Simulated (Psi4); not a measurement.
# BLYP/def2-TZVP run of SF2 (sulfur difluoride)

What is the vertical singlet–triplet gap of SF2 (sulfur difluoride) at BLYP/def2-TZVP? 

The results are computed with Psi4 1.11.

1 further run of the same task is left out (set aside as unsound or not needed).

**The experiment to reproduce.**

NIST CCCBDB quotes, for the gas: dipole moment 1.05 D.

How close the calculation comes is told below.

## 1. Starting point

The species is SF2 (3 atoms), meant as a singlet with charge 0. SMILES: `FSF`. Geometry: relaxed at PBE0-D4/def2-TZVP.

Bond lengths: F1–S2 1.590 Å, S2–F3 1.590 Å. Angles: F1–S2–F3 98.6°.

## 2. Energy and forces at BLYP/def2-TZVP

Input file f2s.xyz:

```xyz
3
F2S
F      0.440140     1.116450     0.365400
S     -0.601990     0.126530    -0.315250
F      0.161840    -1.242970    -0.050150
```

Input file job.py:

```python
import psi4

psi4.set_memory('2200 MB')
psi4.set_num_threads(1)
psi4.set_output_file('psi4.out', False)

with open('f2s.xyz') as f:
    atoms = ''.join(f.readlines()[2:])
geom = psi4.geometry('0 1\n' + atoms + 'symmetry c1')

psi4.set_options(dict(puream=True, e_convergence=1e-09, d_convergence=1e-08, scf_type='pk', dft_radial_points=99, dft_spherical_points=590))

energy_value, wavefunction = psi4.gradient("blyp/def2-TZVP", return_wfn=True)
print('gradient / Eh bohr^-1')
print(energy_value.np.round(6))
print(f'energy = {wavefunction.energy():.10f} Eh')
```

The run is started by

```bash
python job.py
```

psi4.out:

```text
[...]
  Running in c1 symmetry.
[...]
  Nuclear repulsion =  113.601141047721853
[...]
  Multiplicity = 1
[...]
  Nalpha       = 17
  Nbeta        = 17
[...]
    Number of basis functions: 99
[...]
   @RKS iter   1:  -597.85914108778957   -6.31181e-02   5.49451e-03 ADIIS/DIIS
[...]
   @RKS iter  11:  -597.92671258803352   -1.59162e-12   9.24705e-10 DIIS
[...]
    Orbital Energies [Eh]
    ---------------------
    Doubly Occupied:
       1A    -88.233330     2A    -24.329727     3A    -24.329723
       4A     -7.783220     5A     -5.817979     6A     -5.813157
       7A     -5.796062     8A     -1.163019     9A     -1.122893
      10A     -0.666421    11A     -0.512669    12A     -0.465738
      13A     -0.444376    14A     -0.397376    15A     -0.389316
      16A     -0.381374    17A     -0.204574
[...]
  @RKS Final Energy:  -597.92671258803352
   => Energetics <=
    Nuclear Repulsion Energy =            113.6011410477218533
    One-Electron Energy =               -1054.0466542237011254
    Two-Electron Energy =                 389.1307054190296526
    DFT Exchange-Correlation Energy =     -46.6119048310838693
    Empirical Dispersion Energy =           0.0000000000000000
    VV10 Nonlocal Energy =                  0.0000000000000000
    Total Energy =                       -597.9267125880335243
[...]
 Multipole Moments:
 ------------------------------------------------------------------------------------
     Multipole            Electronic (a.u.)      Nuclear  (a.u.)        Total (a.u.)
 ------------------------------------------------------------------------------------
 L = 1.  Multiply by 2.5417464519 to convert [e a0] to [Debye]
 Dipole X            :          0.5110601           -0.8932284           -0.3821684
 Dipole Y            :         -0.0956359            0.1671378            0.0715019
 Dipole Z            :         -0.0000000            0.0000000           -0.0000000
 Magnitude           :                                                    0.3887997
[...]
  -Total Gradient:
     Atom            X                  Y                   Z
    ------   -----------------  -----------------  -----------------
       1       -0.019321713916    -0.017619487740    -0.000000000000
       2        0.031049443065    -0.005812193451     0.000000000000
       3       -0.011645124399     0.023416232071     0.000000000000
[...]
```

Standard output:

```text
gradient / Eh bohr^-1
[[-0.019322 -0.017619 -0.      ]
 [ 0.031049 -0.005812  0.      ]
 [-0.011645  0.023416  0.      ]]
energy = -597.9267125880 Eh
```

Wall time 27 s (1 thread of Intel Xeon at 2.50GHz (Skylake/Cascade Lake), shared host); peak memory 0.78 GiB.

## 3. The triplet

Input file job.inp:

```
memory 2200 MB

molecule {
  0 3
  F      0.83174406     2.10978473     0.69050593
  S     -1.13759623     0.23910705    -0.59573616
  F      0.30583328    -2.34887288    -0.09476977
  units au
  symmetry c1
  no_reorient
  no_com
}

set {
  basis                def2-TZVP
  reference            uks
  puream               true
  e_convergence        1e-09
  d_convergence        1e-08
  scf_type             pk
  dft_radial_points    99
  dft_spherical_points 590
  maxiter              100
}

e_tot, wfn = gradient("blyp", return_wfn=True)
oeprop(wfn, "WIBERG_LOWDIN_INDICES", "DIPOLE", "QUADRUPOLE", title="BLYP")
```

The run is started by

```bash
psi4 -n 1 job.inp job.out
```

job.out, shortened:

```text
[...]
  Running in c1 symmetry.
[...]
  Nuclear repulsion =  113.601141045020313
[...]
  Multiplicity = 3
[...]
  Nalpha       = 18
  Nbeta        = 16
[...]
    Number of basis functions: 99
[...]
   @UKS iter   1:  -597.76273009348711    3.32929e-02   5.60061e-03 DIIS/ADIIS
[...]
   @UKS iter  12:  -597.83427794946806   -2.38742e-12   1.17766e-09 DIIS
[...]
   @S^2 Observed:                2.002634314E+00
[...]
  @UKS Final Energy:  -597.83427794946806
   => Energetics <=
    Nuclear Repulsion Energy =            113.6011410450203130
    One-Electron Energy =               -1053.7180628595692724
    Two-Electron Energy =                 388.9005724875303827
    DFT Exchange-Correlation Energy =     -46.6179286224494334
    Empirical Dispersion Energy =           0.0000000000000000
    VV10 Nonlocal Energy =                  0.0000000000000000
    Total Energy =                       -597.8342779494680599
[...]
  -Total Gradient:
     Atom            X                  Y                   Z
    ------   -----------------  -----------------  -----------------
       1       -0.062324606906    -0.007076339059    -0.034889691003
       2        0.120081186968    -0.025238700759     0.062884459983
       3       -0.057680049038     0.032298962167    -0.027954690141
[...]
 Multipole Moments:
 ------------------------------------------------------------------------------------
     Multipole            Electronic (a.u.)      Nuclear  (a.u.)        Total (a.u.)
 ------------------------------------------------------------------------------------
 L = 1.  Multiply by 2.5417464519 to convert [e a0] to [Debye]
 Dipole X            :          7.7957456           -7.9633436           -0.1675980
 Dipole Y            :         -1.6387024            1.6739194            0.0352170
 Dipole Z            :          4.0823840           -4.1701531           -0.0877692
 Magnitude           :                                                    0.1924389
 L = 2.  Multiply by 1.3450342976 to convert [e a0^2] to [Debye ang]
 Quadrupole XX       :        -44.3547829           27.7739925          -16.5807904
 Quadrupole XY       :         -5.1255401            4.9758203           -0.1497197
[...]
```

Run time: 32 s. Hardware: 1 thread of Intel Xeon at 2.50GHz (Skylake/Cascade Lake), shared host; peak memory 0.78 GiB.

## 4. Outcome

Level: BLYP/def2-TZVP.

| quantity | value |
| --- | --- |
| singlet: total energy | -597.92671 Eh |
| singlet: dipole moment | 0.99 D |
| singlet: HOMO energy | -5.57 eV |
| singlet: LUMO energy | -2.63 eV |
| singlet: HOMO–LUMO gap | 2.93 eV |
| singlet: largest force on an atom | 1.624 eV/Å |
| triplet: total energy | -597.83428 Eh |
| triplet: dipole moment | 0.49 D |
| triplet: HOMO energy (highest over α and β) | -3.11 eV |
| triplet: ⟨S²⟩ | 2.003 |
| triplet: largest force on an atom | 7.090 eV/Å |
| vertical energy of the triplet above the singlet | 2.515 eV |

**Reading.** At this shape the triplet lies 2.52 eV (243 kJ/mol) above the singlet. The largest force (singlet) is 1.62 eV/Å: the shape isn't a stationary point for this species at this level. At BLYP/def2-TZVP: The measured dipole moment is 1.05 D (NIST CCCBDB); the computed value is 0.06 D (6 %) too low.
